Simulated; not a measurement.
Cubic perovskite BaTiO₃ (cubic high-temperature phase), treated with r²SCAN (PAW).

Numerical settings: plane-wave cutoff 560 eV, 8×8×8 k mesh, Fermi–Dirac smearing 0.01 eV, no spin polarisation, scalar-relativistic PAW data made under PBE.

The volume scan:

```csv
V (Å³/atom),E − E_lowest (meV/atom),P (GPa)
11.978,28.96,12.83
12.233,12.40,8.08
12.488,2.98,3.82
12.743,0.00,0.00
12.997,2.77,-3.42
13.252,10.70,-6.49
13.507,23.25,-9.24
```

### Question
Estimate the bulk modulus and its pressure derivative from these points.

### Answer
V0 = 12.743 Å³/atom, B0 = 181 GPa, B′ = 4.5 (fit to the energies at full precision).

Measured, for comparison: bulk modulus 162 GPa (temperature not stated, no zero-point or thermal correction, sources range from 162 to 173; as tabulated in Matsushita et al. (2011), arXiv:1104.2769). Computed less measured: bulk modulus +12 % (+4.6 % to +12 % over the range).

Note: the relaxation could not lower the start's symmetry, so the cell can be a saddle point above a distorted one.

Spin–orbit coupling is not included.
